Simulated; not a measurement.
# SiNH₄ (quartet): inputs that go wrong at distance Si1–H5 along a hydrogen transfer = 1.582 Å

2 inputs are run for SiNH₄ (quartet) as typed; the log has to tell whether the result can be used and what must change.

Program: an electronic-structure code, Gaussian basis. Level of theory: the settings change from run to run. These are calculated values, not measurements.

**1. The geometry**

The geometry derives from fragments relaxed apart (PBE0/def2-TZVP) and kept rigid, so it is no stationary point. A hydrogen atom is moved between rigid fragments.

6 atoms, charge 0, spin multiplicity 4.

Atoms are counted from 1 here; the program's logs count them from 0.

Bond lengths: Si1–H2 1.485 Å, Si1–H3 1.485 Å, Si1–H4 1.485 Å, Si1–H5 1.582 Å. Angles: H2–Si1–H3 109.5°, H2–Si1–H4 109.5°, H2–Si1–H5 109.5°, H3–Si1–H4 109.5°, H3–Si1–H5 109.5°, H4–Si1–H5 109.5°.

Coordinates:

```xyz
6

Si   -0.9760    0.0000    0.0000
H    -1.4709    1.3997    0.0000
H    -1.4709   -0.6999    1.2122
H    -1.4709   -0.6999   -1.2122
H     0.6060    0.0000    0.0000
N     2.2310    0.0000    0.0000
```

**2. Attempt 1**

File in.yaml:

```yaml
crystal:
  periodic: [false, false, false]
  atoms:
    - {symbol: Si, position_ang: [-0.976014, 0.000000, 0.000000]}
    - {symbol: H, position_ang: [-1.470886, 1.399708, 0.000000]}
    - {symbol: H, position_ang: [-1.470886, -0.699854, 1.212183]}
    - {symbol: H, position_ang: [-1.470886, -0.699854, -1.212183]}
    - {symbol: H, position_ang: [0.605986, 0.000000, 0.000000]}
    - {symbol: N, position_ang: [2.230986, 0.000000, 0.000000]}
basis:
  gaussian: {orbitals: cc-pVDZ}
magnetization: {spin_polarized: false, initial_magnetization: 3}
correlation: {method: mp2, frozen_orbitals: {Si: 9}}
scf: {lower_state_search: full}
output: {forces: true}
```

On the command line:

```bash
dft run in.yaml --threads 1 --pin off --events-out ev --progress --plain --max-ram 2393MiB
```

Output:

```text
Functional definition: HF
  name "HF"
  cite "Fock, Z. Phys. 61, 126 (1930) doi:10.1007/BF01340294"
  parent pbe
  exchange = exact_x
  correlation = 0
Error: "frozen_orbitals" has no count for H
```

Run time: 0.03 s. Hardware: 1 thread of INTEL XEON PLATINUM 8581C at 2.30GHz, shared host.

What is wrong: The run was refused. The frozen-orbital counts are incomplete or too large. To mend it, leave frozen_orbitals out, or give each element a count that its core has.

**3. Attempt 2**

File in.yaml:

```yaml
crystal:
  periodic: [false, false, false]
  atoms:
    - {symbol: Si, position_ang: [-1.470886, 1.449708, 0.050000]}
    - {symbol: H, position_ang: [-1.470886, 1.399708, 0.000000]}
    - {symbol: H, position_ang: [-1.470886, -0.699854, 1.212183]}
    - {symbol: H, position_ang: [-1.470886, -0.699854, -1.212183]}
    - {symbol: H, position_ang: [0.605986, 0.000000, 0.000000]}
    - {symbol: N, position_ang: [2.230986, 0.000000, 0.000000]}
basis:
  gaussian: {orbitals: cc-pVDZ}
magnetization: {spin_polarized: true, initial_magnetization: 3}
hamiltonian: {xc: {name: r2SCAN}, pseudopotentials: {relativity: none}}
correlation: {method: ccsd, electrons: outside_noble_gas}
```

The command is unchanged.

Output, cut to the lines that bear on the results:

```text
Functional definition: r2SCAN
  name "r2SCAN"
  cite "Furness, Kaplan, Ning, Perdew & Sun, J. Phys. Chem. Lett. 11, 8208 (2020) doi:10.1021/acs.jpclett.0c02405"
  cite "Furness, Kaplan, Ning, Perdew & Sun, J. Phys. Chem. Lett. 11, 9248 (2020) doi:10.1021/acs.jpclett.0c03077"
  parent r2scan
[...]
495 factors; integrals over basis functions are off by at most 1.2e-3 eV
[...]
mean field -7528.97000413 eV, -276.6845443327 hartree, gradient 1.9e-6 eV, S^2 5.047450; 7 other end points of the search recorded, 0 dependent functions left out
6 core orbitals not correlated: weight in the atoms' cores, before any rotation towards them, 0.988 or more for the frozen orbitals, at most 0.004 for the correlated occupied ones
reference -7506.55462504 eV, -275.8607943447 hartree; 8, 5 occupied and 38, 41 virtual orbitals, 495 factors
second order -5.52064550 eV of doubles, -0.51653419 eV of singles
cycle   1  -6.67352190 eV  change   -6.2e-1 eV  update   7.8e-2
[...]
cycle  25  -7.21385010 eV  change    2.3e-6 eV  update   5.7e-6
Total energy: -7513.76847514 eV, -276.1258984463 hartree
```

Run time: 9 s. Hardware: 1 thread of INTEL XEON PLATINUM 8581C at 2.30GHz, shared host.

Diagnosis: The run converged, which proves nothing about the input. One atom lies on top of another. The shortest distance is 0.07 Å, against 1.48 Å in the geometry of step 1. Its energy belongs to another geometry. To mend it, restore its position.

**4. How the runs ended**

```tsv
attempt	level	ended	cause	time
1	MP2 on ROHF/cc-pVDZ	refused	the frozen-orbital counts are incomplete or too large	0.03 s
2	CCSD/cc-pVDZ	converged	one atom lies on top of another	9 s
```

1 refused, 1 converged. The input that converges on a wrong geometry or spin is the dangerous one: no error points at it, so geometry and ⟨S²⟩ have to be checked.

Hardware for the timed run behind this: one thread of Intel Xeon Platinum 8581C. The machine was shared, and the program was a development build.
